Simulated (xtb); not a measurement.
xtb input (GFN2-xTB):

```bash
xtb mol.xyz --gfn 2 --sp --chrg 1 --uhf 1
```
mol.xyz:
```
2

Na    -0.00000000    -0.00000000    -1.70764300
Cl     0.00000000     0.00000000     1.10494547
```

Output:

```
-----------------------------------------------------------
     |                   =====================                   |
     |                           x T B                           |
     |                   =====================                   |
     |                         S. Grimme                         |
     |          Mulliken Center for Theoretical Chemistry        |
     |                    University of Bonn                     |
      -----------------------------------------------------------

   xtb is free software: you can redistribute it and/or modify it under
   the terms of the GNU Lesser General Public License as published by
   the Free Software Foundation, either version 3 of the License, or
   (at your option) any later version.

   xtb is distributed in the hope that it will be useful,
   but WITHOUT ANY WARRANTY; without even the implied warranty of
   MERCHANTABILITY or FITNESS FOR A PARTICULAR PURPOSE.  See the
   GNU Lesser General Public License for more details.

   Cite this work as:
   * C. Bannwarth, E. Caldeweyher, S. Ehlert, A. Hansen, P. Pracht,
     J. Seibert, S. Spicher, S. Grimme, WIREs Comput. Mol. Sci., 2020, 11,
     e01493. DOI: 10.1002/wcms.1493

   for GFN2-xTB:
   * C. Bannwarth, S. Ehlert and S. Grimme., J. Chem. Theory Comput., 2019,
     15, 1652-1671. DOI: 10.1021/acs.jctc.8b01176
   for GFN1-xTB:
   * S. Grimme, C. Bannwarth, P. Shushkov, J. Chem. Theory Comput., 2017,
     13, 1989-2009. DOI: 10.1021/acs.jctc.7b00118
   for GFN0-xTB:
   * P. Pracht, E. Caldeweyher, S. Ehlert, S. Grimme, ChemRxiv, 2019, preprint.
     DOI: 10.26434/chemrxiv.8326202.v1
   for GFN-FF:
   * S. Spicher and S. Grimme, Angew. Chem. Int. Ed., 2020, 59, 15665-15673.
     DOI: 10.1002/anie.202004239

   for ALPB and GBSA implicit solvation:
   * S. Ehlert, M. Stahn, S. Spicher, S. Grimme, J. Chem. Theory Comput.,
     2021, 17, 4250-4261. DOI: 10.1021/acs.jctc.1c00471

   for ddCOSMO and CPCM-X implicit solvation:
   * M. Stahn, S. Ehlert, S. Grimme, J. Phys. Chem. A,
     2023, XX, XXXX-XXXX. DOI: 10.1021/acs.jpca.3c04382

   for DFT-D4:
   * E. Caldeweyher, C. Bannwarth and S. Grimme, J. Chem. Phys., 2017,
     147, 034112. DOI: 10.1063/1.4993215
   * E. Caldeweyher, S. Ehlert, A. Hansen, H. Neugebauer, S. Spicher,
     C. Bannwarth and S. Grimme, J. Chem. Phys., 2019, 150, 154122.
     DOI: 10.1063/1.5090222
   * E. Caldeweyher, J.-M. Mewes, S. Ehlert and S. Grimme, Phys. Chem. Chem. Phys.
     2020, 22, 8499-8512. DOI: 10.1039/D0CP00502A

   for sTDA-xTB:
   * S. Grimme and C. Bannwarth, J. Chem. Phys., 2016, 145, 054103.
     DOI: 10.1063/1.4959605

   in the mass-spec context:
   * V. Asgeirsson, C. Bauer and S. Grimme, Chem. Sci., 2017, 8, 4879.
     DOI: 10.1039/c7sc00601b
   * J. Koopman and S. Grimme, ACS Omega 2019, 4, 12, 15120-15133.
     DOI: 10.1021/acsomega.9b02011

   for metadynamics refer to:
   * S. Grimme, J. Chem. Theory Comput., 2019, 155, 2847-2862
     DOI: 10.1021/acs.jctc.9b00143

   for SPH calculations refer to:
   * S. Spicher and S. Grimme, J. Chem. Theory Comput., 2021, 17, 1701-1714
     DOI: 10.1021/acs.jctc.0c01306

   for ONIOM refer to:
   * C. Plett, A. Katbashev, S. Ehlert, S. Grimme, M. Bursch,
     Phys. Chem. Chem. Phys., 2023, 25, 17860-17868. DOI: 10.1039/D3CP02178E

   for DIPRO refer to:
   * J. Kohn, N. Gildemeister, S. Grimme, D. Fazzi, A. Hansen,
     J. Chem. Phys., 2023, just accepted.

   for PTB refer to:
   * S. Grimme, M. Mueller, A. Hansen, J. Chem. Phys., 2023, 158, 124111.
     DOI: 10.1063/5.0137838

   with help from (in alphabetical order)
   P. Atkinson, C. Bannwarth, F. Bohle, G. Brandenburg, E. Caldeweyher
   M. Checinski, S. Dohm, S. Ehlert, S. Ehrlich, I. Gerasimov, C. Hölzer
   A. Katbashev, J. Kohn, J. Koopman, C. Lavigne, S. Lehtola, F. März, M. Müller,
   F. Musil, H. Neugebauer, J. Pisarek, C. Plett, P. Pracht, F. Pultar,
   J. Seibert, P. Shushkov, S. Spicher, M. Stahn, M. Steiner, T. Strunk,
   J. Stückrath, T. Rose, and J. Unsleber

   ID    Z sym.   atoms
    1   11 Na     1
    2   17 Cl     2

           -------------------------------------------------
          |                Calculation Setup                |
           -------------------------------------------------

           -------------------------------------------------
          |                 G F N 2 - x T B                 |
           -------------------------------------------------

        Reference                      10.1021/acs.jctc.8b01176
      * Hamiltonian:
        H0-scaling (s, p, d)           1.850000    2.230000    2.230000
        zeta-weighting                 0.500000
      * Dispersion:
        s8                             2.700000
        a1                             0.520000
        a2                             5.000000
        s9                             5.000000
      * Repulsion:
        kExp                           1.500000    1.000000
        rExp                           1.000000
      * Coulomb:
        alpha                          2.000000
        third order                    shell-resolved
        anisotropic                    true
        a3                             3.000000
        a5                             4.000000
        cn-shift                       1.200000
        cn-exp                         4.000000
        max-rad                        5.000000

          ...................................................
          :                      SETUP                      :
          :.................................................:
          :  # basis functions                  14          :
          :  # atomic orbitals                  13          :
          :  # shells                            5          :
          :  # electrons                         7          :
          :  max. iterations                   250          :
          :  Hamiltonian                  GFN2-xTB          :
          :  restarted?                      false          :
          :  GBSA solvation                  false          :
          :  PC potential                    false          :
          :  electronic temp.          300.0000000     K    :
          :  accuracy                    1.0000000          :
          :  -> integral cutoff          0.2500000E+02      :
          :  -> integral neglect         0.1000000E-07      :
          :  -> SCF convergence          0.1000000E-05 Eh   :
          :  -> wf. convergence          0.1000000E-03 e    :
          :  Broyden damping             0.4000000          :
          :  net charge                          1          :
          :  unpaired electrons                  1          :
          ...................................................

 iter      E             dE          RMSdq      gap      omega  full diag
   1     -4.1768401 -0.417684E+01  0.773E+00    0.98       0.0  T
   2     -4.3044117 -0.127572E+00  0.581E+00    5.56       1.0  T
   3     -4.3062833 -0.187159E-02  0.436E+00    4.66       1.0  T
   4     -4.2973440  0.893929E-02  0.294E+00    1.97       1.0  T
   5     -4.3088442 -0.115002E-01  0.303E-01    3.13       1.0  T
   6     -4.3086956  0.148637E-03  0.403E-01    3.42       1.0  T
   7     -4.3088567 -0.161075E-03  0.223E-01    3.09       1.0  T
   8     -4.3086499  0.206751E-03  0.429E-01    2.89       1.0  T
   9     -4.3087671 -0.117183E-03  0.306E-01    2.97       1.0  T
  10     -4.3088635 -0.963475E-04  0.781E-02    3.12       1.0  T
  11     -4.3088662 -0.273066E-05  0.310E-02    3.14       2.3  T
  12     -4.3088664 -0.258236E-06  0.312E-03    3.15      22.7  T
  13     -4.3088664 -0.244428E-08  0.303E-04    3.15     233.6  T
  14     -4.3088664 -0.106898E-09  0.457E-05    3.15    1548.3  T

   *** convergence criteria satisfied after 14 iterations ***

         #    Occupation            Energy/Eh            Energy/eV
      -------------------------------------------------------------
         1        2.0000           -1.2495072             -34.0008
         2        1.9821           -0.6592599             -17.9394
         3        1.5090           -0.6554912             -17.8368
         4        1.5090           -0.6554912             -17.8368 (HOMO)
         5                         -0.5396277             -14.6840 (LUMO)
         6                         -0.3030773              -8.2472
         7                         -0.3030773              -8.2472
         8                         -0.2013116              -5.4780
         9                         -0.2012618              -5.4766
       ...                                ...                  ...
        13                         -0.1681870              -4.5766
      -------------------------------------------------------------
                  HL-Gap            0.1158635 Eh            3.1528 eV
             Fermi-level           -0.6265082 Eh          -17.0482 eV

 SCC (total)                   0 d,  0 h,  0 min,  0.003 sec
 SCC setup                      ...        0 min,  0.000 sec (  4.481%)
 Dispersion                     ...        0 min,  0.000 sec (  1.232%)
 classical contributions        ...        0 min,  0.000 sec (  0.885%)
 integral evaluation            ...        0 min,  0.000 sec ( 13.109%)
 iterations                     ...        0 min,  0.002 sec ( 64.299%)
 molecular gradient             ...        0 min,  0.000 sec ( 12.346%)
 printout                       ...        0 min,  0.000 sec (  3.122%)

         :::::::::::::::::::::::::::::::::::::::::::::::::::::
         ::                     SUMMARY                     ::
         :::::::::::::::::::::::::::::::::::::::::::::::::::::
         :: total energy              -4.308716502916 Eh    ::
         :: gradient norm              0.000138075538 Eh/a0 ::
         :: HOMO-LUMO gap              3.152806624389 eV    ::
         ::.................................................::
         :: SCC energy                -4.308866445996 Eh    ::
         :: -> isotropic ES            0.166974808857 Eh    ::
         :: -> anisotropic ES         -0.003368645610 Eh    ::
         :: -> anisotropic XC         -0.000499784003 Eh    ::
         :: -> dispersion             -0.000333417746 Eh    ::
         :: repulsion energy           0.000149943080 Eh    ::
         :: add. restraining           0.000000000000 Eh    ::
         :: total charge               1.000000000008 e     ::
         :::::::::::::::::::::::::::::::::::::::::::::::::::::

           -------------------------------------------------
          |                Property Printout                |
           -------------------------------------------------

    * Orbital Energies and Occupations

         #    Occupation            Energy/Eh            Energy/eV
      -------------------------------------------------------------
         1        2.0000           -1.2495072             -34.0008
         2        1.9821           -0.6592599             -17.9394
         3        1.5090           -0.6554912             -17.8368
         4        1.5090           -0.6554912             -17.8368 (HOMO)
         5                         -0.5396277             -14.6840 (LUMO)
         6                         -0.3030773              -8.2472
         7                         -0.3030773              -8.2472
         8                         -0.2013116              -5.4780
         9                         -0.2012618              -5.4766
        10                         -0.2012618              -5.4766
        11                         -0.2012066              -5.4751
        12                         -0.2012066              -5.4751
        13                         -0.1681870              -4.5766
      -------------------------------------------------------------
                  HL-Gap            0.1158635 Eh            3.1528 eV
Note: The following floating-point exceptions are signalling: IEEE_UNDERFLOW_FLAG IEEE_DENORMAL
normal termination of xtb
             Fermi-level           -0.6265082 Eh          -17.0482 eV

     #   Z          covCN         q      C6AA      α(0)
     1  11 Na       0.615     0.857   136.557    42.071
     2  17 Cl       0.615     0.143    94.167    14.836

 Mol. C6AA /au·bohr⁶  :        381.876544
 Mol. C8AA /au·bohr⁸  :      32835.118502
 Mol. α(0) /au        :         56.906640

Wiberg/Mayer (AO) data.
largest (>0.10) Wiberg bond orders for each atom

 ---------------------------------------------------------------------------
     #   Z sym  total        # sym  WBO       # sym  WBO       # sym  WBO
 ---------------------------------------------------------------------------
     1  11 Na   0.265 --     2 Cl   0.265
     2  17 Cl   0.265 --     1 Na   0.265
 ---------------------------------------------------------------------------

molecular dipole:
                 x           y           z       tot (Debye)
 q only:        0.000       0.000      -2.467
   full:        0.000      -0.000      -2.493       6.336
molecular quadrupole (traceless):
                xx          xy          yy          xz          yz          zz
 q only:       -4.774       0.000      -4.774       0.000       0.000       9.548
  q+dip:       -5.917       0.000      -5.917      -0.000       0.000      11.834
   full:       -5.460       0.000      -5.460      -0.000       0.000      10.920

           -------------------------------------------------
          | TOTAL ENERGY               -4.308716502916 Eh   |
          | GRADIENT NORM               0.000138075538 Eh/α |
          | HOMO-LUMO GAP               3.152806624389 eV   |
           -------------------------------------------------

------------------------------------------------------------------------
------------------------------------------------------------------------
 total:
 SCF:
```
